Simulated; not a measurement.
With plane-wave PAW PBE, Cu in the fcc (Cu type) structure (Fm-3m) relaxes to a = 3.629 Å. Cu has 12 nearest neighbours from 2.57 Å (cuboctahedral).

Electronic character: metallic (no gap).

Measured, for comparison: a (Å) 3.595 [static lattice; 0 K; as given in Gábor I. Csonka, John P. Perdew, Adrienn Ruzsinszky et al., Physical Review B (2009), arXiv:0903.4037] against 3.629. The calculation is for a static lattice.

Symmetry was held in the PBE relaxation. No spin polarisation was allowed.

Potentials: the later of the program's two PAW sets.
